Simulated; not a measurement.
With plane-wave PAW r²SCAN, YN in the rock salt structure (Fm-3m) relaxes to a = 4.896 Å. Y has 6 nearest neighbours from 2.45 Å (octahedral); N has 6 nearest neighbours from 2.45 Å (octahedral). Against the elements it lies at -1.97 eV/atom, with no fitted shifts.

It is gapped at this level: 0.58 eV (indirect). The valence maximum lies at Γ and the conduction minimum at X (3 equivalent valleys). HSE06 on the same cell gives 1.09 eV. Gap from r²SCAN with spin–orbit coupling: 0.56 eV. Electrons at the band edge weigh 0.15, 0.15, 1.3 mₑ (principal values).

An equation-of-state fit gives a bulk modulus of 169 GPa. Bader charges are Y +1.97, N -1.97 e.

Measured, for comparison: a (Å) 4.877 [temperature not stated; as given in G. Soto, M.G. Moreno-Armenta, A. Reyes-Serrato, Computational Materials Science (2007), arXiv:cond-mat/0703568] against 4.896; ΔH_f (eV/atom) -1.55 [room temperature; 298 K; as given in Rico Friedrich, Stefano Curtarolo, The Journal of Chemical Physics (2024), arXiv:2310.18187] against -1.97. The calculation is for a static lattice.

The cell was relaxed with r²SCAN under the symmetry of its start. No spin polarisation was allowed. The references are the lowest solids computed at this level, not always the standard phases (solids in place of the gases). Scalar-relativistic: spin–orbit coupling is off unless named, which matters more the heavier the elements.

Potentials: the earlier of the program's two PAW sets. The files were generated under PBE; for other functionals the program regenerates the frozen cores, and for LDA and PBEsol the local potential too.
